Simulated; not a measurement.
In plane-wave PAW LDA, CoSi$_{2}$ in the fluorite or antifluorite type structure (Fm-3m) relaxes to a = 5.274 Å. Co has 8 nearest neighbours from 2.28 Å (cubic). Against the elements it lies at -0.62 eV/atom, with no fitted shifts.

Electronic character: metallic (no gap).

An equation-of-state fit gives a bulk modulus of 203 GPa. The relaxed-ion elastic constants in GPa are C11 = 276, C12 = 168, C44 = 100.0. The elastic constants imply a Debye temperature near 561 K. The highest mode at Γ lies at 348 cm⁻¹.

Measured, for comparison: a (Å) 5.365 [room temperature; as given in Ganesh Hegde, R. Chris Bowen, Applied Physics Letters (2014), arXiv:1405.1317] against 5.274; ΔH_f (eV/atom) -0.36 [room temperature; 298 K; as given in Amanda Wang, Ryan Kingsbury, Matthew McDermott et al., Scientific Reports (2021), doi:10.1038/s41598-021-94550-5] against -0.62. The calculation is for a static lattice.

The cell was relaxed with LDA under the symmetry of its start. The run is not spin-polarised. As this level gives no gap, shear constants depend on the k-mesh and smearing (Fermi–Dirac, 0.1 eV here). As this level gives no gap, phonon frequencies hold no LO–TO term and depend on the k-mesh and smearing (Fermi–Dirac, 0.1 eV here). The references are the lowest solids computed at this level, not always the standard phases.

Potentials: the earlier of the program's two PAW sets. The files were generated under PBE; for other functionals the program regenerates the frozen cores, and for LDA and PBEsol the local potential too.
